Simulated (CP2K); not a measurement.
# HF/3-21G run of C4H6 (methylenecyclopropane), part 2 of 2

CP2K 2026.2.

## 3. The doublet cation

Input file molecule.xyz:

```xyz
10

C     -1.246550     0.749310    -0.827290
C     -0.267200     0.160900    -0.177320
C      0.559730    -1.024530     0.014480
C      0.756050     0.233700     0.858730
H     -1.784520     0.237140    -1.617880
H     -1.546990     1.765000    -0.593050
H      0.122140    -1.892780     0.496620
H      1.316520    -1.257730    -0.727620
H      1.642590     0.831980     0.674530
H      0.448240     0.197000     1.898790
```

Input file run.inp:

```
&GLOBAL
    PROJECT run
    RUN_TYPE ENERGY
    PRINT_LEVEL MEDIUM
&END

&FORCE_EVAL
    METHOD QS
    &DFT
        BASIS_SET_FILE_NAME ./3_21g.basis
        POTENTIAL_FILE_NAME POTENTIAL
        CHARGE 1
        MULTIPLICITY 2
        UNRESTRICTED_KOHN_SHAM T
        &QS
            METHOD GAPW
            EPS_DEFAULT 1.0E-10
        &END
        &MGRID
            CUTOFF 280
            REL_CUTOFF 50
            NGRIDS 4
        &END
        &POISSON
            PERIODIC NONE
            POISSON_SOLVER MULTIPOLE
        &END
        &SCF
            SCF_GUESS ATOMIC
            EPS_SCF 1.0E-07
            MAX_SCF 150
            ADDED_MOS 10
            &DIAGONALIZATION
                ALGORITHM STANDARD
            &END
            &MIXING
                METHOD DIRECT_P_MIXING
                ALPHA 0.4
            &END
        &END
        &XC
            &XC_FUNCTIONAL NONE
            &END
            &HF
                FRACTION 1
                &SCREENING
                    EPS_SCHWARZ 1.0E-10
                &END
                &MEMORY
                    MAX_MEMORY 1050
                &END
            &END
        &END
        &PRINT
            &MOMENTS
                PERIODIC F
                REFERENCE COM
                MAX_MOMENT 1
            &END
            &MO ON
                ENERGIES T
                OCCUPATION_NUMBERS T
                NDIGITS 6
                &EACH
                    QS_SCF 0
                &END
                ADD_LAST NUMERIC
            &END
            &LOWDIN ON
            &END
            &HIRSHFELD OFF
            &END
            &MO_MOLDEN ON
                NDIGITS 8
            &END
        &END
    &END
    &SUBSYS
        &CELL
            ABC 10.4 10.7 10.5
            PERIODIC NONE
        &END
        &TOPOLOGY
            COORD_FILE_NAME molecule.xyz
            COORD_FILE_FORMAT XYZ
            &CENTER_COORDINATES
            &END
        &END
        &KIND C
            BASIS_SET 3-21G
            POTENTIAL ALL
            LEBEDEV_GRID 194
            RADIAL_GRID 100
        &END
        &KIND H
            BASIS_SET 3-21G
            POTENTIAL ALL
            LEBEDEV_GRID 194
            RADIAL_GRID 100
        &END
    &END
&END
```

Launch:

```sh
$ OMP_NUM_THREADS=1 cp2k.psmp -i run.inp -o run.out
```

The program printed:

```text
CP2K| version string:                                       CP2K version 2026.2
 CP2K| Input file name                                                   run.inp

 GLOBAL| Basis set file name                                       ./3_21g.basis
 GLOBAL| Potential file name                                           POTENTIAL
 GLOBAL| Coordinate file name                                       molecule.xyz
 GLOBAL| Method name                                                        CP2K
 GLOBAL| Project name                                                        run
 GLOBAL| Run type                                                         ENERGY
 GLOBAL| FFT library                                                       FFTW3
 GLOBAL| Diagonalization library                                       ScaLAPACK
 GLOBAL| Global print level                                               MEDIUM
 GLOBAL| Total number of message passing processes                             1
 GLOBAL| Number of threads for this process                                    1
 GLOBAL| CPU model name                                                  UNKNOWN

 CELL| Volume [angstrom^3]:                                          1168.440000
 CELL| Vector a [angstrom]:      10.400     0.000     0.000   |a| =    10.400000
 CELL| Vector b [angstrom]:       0.000    10.700     0.000   |b| =    10.700000
 CELL| Vector c [angstrom]:       0.000     0.000    10.500   |c| =    10.500000
 CELL| Angle (b,c), alpha [degree]:                                    90.000000
 CELL| Angle (a,c), beta  [degree]:                                    90.000000
 CELL| Angle (a,b), gamma [degree]:                                    90.000000
 CELL| Numerically orthorhombic:                                             YES
 CELL| Periodicity                                                          NONE

 GENERATE|  Preliminary Number of Bonds generated:                             0
 GENERATE|  Achieved consistency in connectivity generation.

 PW_GRID| Information for grid number                                          1
 PW_GRID| Cutoff [a.u.]                                                     27.8
 PW_GRID| spherical cutoff:                                                   NO
 PW_GRID|   Bounds   1              0      49                Points:          50
 PW_GRID|   Bounds   2              0      49                Points:          50
 PW_GRID|   Bounds   3              0      49                Points:          50
 PW_GRID| Volume element (a.u.^3)  0.6308E-01     Volume (a.u.^3)      7885.0241
 PW_GRID| Grid span                                                    HALFSPACE

 DFT| Spin unrestricted (spin-polarized) Kohn-Sham calculation               UKS
 DFT| Multiplicity                                                             2
 DFT| Number of spin states                                                    2
 DFT| Charge                                                                   1
 DFT| Self-interaction correction (SIC)                                       NO
 DFT| Cutoffs: density                                              1.000000E-10
 DFT|          gradient                                             1.000000E-10
 DFT|          tau                                                  1.000000E-10
 DFT|          cutoff_smoothing_range                               0.000000E+00
 DFT| XC density smoothing                                                  NONE
 DFT| XC derivatives                                                          PW

 FUNCTIONAL| NO EXCHANGE-CORRELATION FUNCTIONAL USED.

[... 184 lines left out ...]
  Step     Update method      Time    Convergence         Total energy    Change
[... 1 line left out ...]
  Decoupling Energy:                                               0.0864522083
[... 2 lines left out ...]
  Decoupling Energy:                                               0.0836719186
[... 1 line left out ...]
  Decoupling Energy:                                               0.0823903445
[... 1 line left out ...]
  Decoupling Energy:                                               0.0817531304
[... 1 line left out ...]
  Decoupling Energy:                                               0.0810525739
[... 1 line left out ...]
  Decoupling Energy:                                               0.0811038106
[... 1 line left out ...]
  Decoupling Energy:                                               0.0810839055
[... 1 line left out ...]
  Decoupling Energy:                                               0.0810022937
[... 1 line left out ...]
  Decoupling Energy:                                               0.0809987503
[... 1 line left out ...]
  Decoupling Energy:                                               0.0810002130
[... 1 line left out ...]
  Decoupling Energy:                                               0.0810008137
[... 1 line left out ...]
  Decoupling Energy:                                               0.0810004579
[... 1 line left out ...]
  Decoupling Energy:                                               0.0810007957
[... 1 line left out ...]
  Decoupling Energy:                                               0.0810006247
[... 1 line left out ...]
  Decoupling Energy:                                               0.0810006951
[... 1 line left out ...]
  Decoupling Energy:                                               0.0810006823
[... 1 line left out ...]
  Decoupling Energy:                                               0.0810006800
[... 1 line left out ...]
  Decoupling Energy:                                               0.0810006894
[... 1 line left out ...]
  Decoupling Energy:                                               0.0810006847
[... 1 line left out ...]
  Decoupling Energy:                                               0.0810006867
[... 1 line left out ...]
  Decoupling Energy:                                               0.0810006858
[... 1 line left out ...]
  Decoupling Energy:                                               0.0810006858
[... 1 line left out ...]
  Decoupling Energy:                                               0.0810006859
[... 1 line left out ...]
  Decoupling Energy:                                               0.0810006859
    24 DIIS/Diag.  0.11E-06    0.4     0.00000009      -153.7073918253  4.26E-13

  *** SCF run converged in    24 steps ***

  Electronic density on regular grids:        -21.2519912599        7.7480087401
  Core density on regular grids:                5.9999999997      -24.0000000003
  Hard and soft densities (Lebedev):          -35.1399152272      -27.3919143293
  Total Rho_soft + Rho1_hard - Rho1_soft      -28.9999921578
  Total charge density (r-space):             -22.9999921582
  Total Rho_soft + Rho0_soft (g-space):         1.0000077860

  Overlap energy of the core charge distribution:               0.00001356224197
  Self energy of the core charge distribution:               -124.91383022942121
  Core Hamiltonian energy:                                    -25.93260358556516
  Hartree energy:                                              52.13438377035725
  Exchange-correlation energy:                                  0.00000000000000
  Hartree-Fock Exchange energy:                               -22.49257608879112

  GAPW| Exc from hard and soft atomic rho1:                     0.00000000000000
  GAPW| local Eh = 1 center integrals:                        -32.50277925414664

  Total energy:                                              -153.70739182532489

 MO| ALPHA EIGENVALUES AND OCCUPATION NUMBERS
 MO|
 MO|  Index      Eigenvalue [a.u.]        Eigenvalue [eV]             Occupation
 MO|      1             -11.516290            -313.374187               1.000000
 MO|      2             -11.494643            -312.785156               1.000000
 MO|      3             -11.408205            -310.433032               1.000000
[... 21 lines of this table left out ...]
 MO|     25               0.268413               7.303878               0.000000
 MO| Sum:                                                              15.000000
 MO| E(Fermi):           -0.674333 a.u.        -18.349523 eV
 MO| Band gap:            0.541298 a.u.         14.729463 eV

 MO| BETA EIGENVALUES AND OCCUPATION NUMBERS
 MO|
 MO|  Index      Eigenvalue [a.u.]        Eigenvalue [eV]             Occupation
 MO|      1             -11.508445            -313.160710               1.000000
 MO|      2             -11.481463            -312.426502               1.000000
 MO|      3             -11.409158            -310.458980               1.000000
[... 20 lines of this table left out ...]
 MO|     24               0.216474               5.890550               0.000000
 MO| Sum:                                                              14.000000
 MO| E(Fermi):           -0.673320 a.u.        -18.321982 eV
 MO| Band gap:            0.409858 a.u.         11.152815 eV

  Integrated spin density:                                          1.0000003824
  Integrated absolute spin density:                                 1.1784626858
  Ideal and single determinant S**2 :                    0.750000       0.754544

 !-----------------------------------------------------------------------------!
                     Mulliken Population Analysis

 #  Atom  Element  Kind  Atomic population (alpha,beta) Net charge  Spin moment
       1     C        1         3.541218     2.804456    -0.345674     0.736762
       2     C        1         3.201031     2.772548     0.026421     0.428484
       3     C        1         3.159926     3.218956    -0.378881    -0.059030
[... 6 lines of this table left out ...]
      10     H        2         0.337643     0.321216     0.341141     0.016426
 # Total charge and spin       15.000000    14.000000     1.000000     1.000000

 !-----------------------------------------------------------------------------!

 LOWDIN POPULATION ANALYSIS

 #  Atom  Element  Kind  Atomic population (alpha,beta) Net charge  Spin moment
       1     C        1         3.279226     2.622348     0.098426     0.656878
       2     C        1         3.108599     2.704522     0.186880     0.404077
       3     C        1         3.067262     3.093640    -0.160902    -0.026377
[... 6 lines of this table left out ...]
      10     H        2         0.420730     0.407361     0.171909     0.013369
 # Total charge and spin       15.000000    14.000000     1.000000     1.000000

 ELECTRIC/MAGNETIC MOMENTS
  Reference Point [Bohr]              9.88458158     10.27665838      9.60513060
  Charges
    Electronic=    -29.00000000    Core=    30.00000000    Total=     1.00000000
  Dipoles are based on the traditional operator.
  Dipole moment [Debye]
    X= -0.1571918E+01 Y=  0.9455004E+00 Z= -0.1043517E+01  Total=      2.1104088

 ENERGY| Total FORCE_EVAL ( QS ) energy [hartree]           -153.707391825324891

 MEMORY| Estimated peak process memory [MiB]                                 603

 -------------------------------------------------------------------------------
 ----                             MULTIGRID INFO                            ----
 -------------------------------------------------------------------------------
 count for grid        1:            663          cutoff [a.u.]          140.00
 count for grid        2:            281          cutoff [a.u.]           46.67
 count for grid        3:             91          cutoff [a.u.]           15.56
 count for grid        4:             12          cutoff [a.u.]            5.19
 total gridlevel count  :           1047

 -------------------------------------------------------------------------------
 -                                                                             -
 -                                T I M I N G                                  -
 -                                                                             -
 -------------------------------------------------------------------------------
 SUBROUTINE                       CALLS  ASD         SELF TIME        TOTAL TIME
                                MAXIMUM       AVERAGE  MAXIMUM  AVERAGE  MAXIMUM
 CP2K                                 1  1.0    0.014    0.014    9.474    9.474
 qs_energies                          1  2.0    0.000    0.000    9.217    9.217
 scf_env_do_scf                       1  3.0    0.000    0.000    8.951    8.951
 scf_env_do_scf_inner_loop           24  4.0    0.002    0.002    8.951    8.951
 fft_wrap_pw1pw2                    491  9.3    0.005    0.005    6.274    6.274
 fft_wrap_pw1pw2_140                197 10.1    0.070    0.070    5.849    5.849
 qs_ks_update_qs_env                 24  5.0    0.000    0.000    5.419    5.419
 rebuild_ks_matrix                   24  6.0    0.000    0.000    5.418    5.418
 qs_ks_build_kohn_sham_matrix        24  7.0    0.003    0.003    5.418    5.418
 qs_rho_update_rho_low               25  5.0    0.000    0.000    3.651    3.651
 calculate_rho_elec                  50  6.0    0.184    0.184    3.640    3.640
 fft3d_s                            492 11.3    3.521    3.521    3.531    3.531
 density_rs2pw                       50  7.0    0.002    0.002    3.215    3.215
 sum_up_and_integrate                24  8.0    0.000    0.000    2.287    2.287
 integrate_v_rspace                  48  9.0    0.002    0.002    2.287    2.287
 -------------------------------------------------------------------------------

 -------------------------------------------------------------------------------
```

Run time: 9.9 s. Hardware: 1 thread of Arm Neoverse V2, shared host; peak memory 0.59 GiB.

## 4. Results

This closing draws on all 2 parts.

At HF/3-21G:

```
                                          quantity          value
                        singlet C4H6: total energy  -154.01944 Eh
                       singlet C4H6: dipole moment         0.32 D
                         singlet C4H6: HOMO energy       -9.87 eV
                         singlet C4H6: LUMO energy        4.73 eV
                       singlet C4H6: HOMO–LUMO gap       14.60 eV
                      doublet cation: total energy  -153.70739 Eh
doublet cation: HOMO energy (highest over α and β)      -18.32 eV
 doublet cation: LUMO energy (lowest over α and β)       -7.17 eV
                              doublet cation: ⟨S²⟩          0.755
vertical ionisation energy (to the doublet cation)       8.491 eV
```

What this shows: The vertical ionisation energy comes to 8.49 eV (819 kJ/mol). −ε(HOMO) before ionisation, 9.87 eV, is 1.38 eV above this ionisation energy. At HF/3-21G: The measured dipole moment is 0.40 D (NIST CCCBDB); the computed value is 0.08 D (20 %) too low.
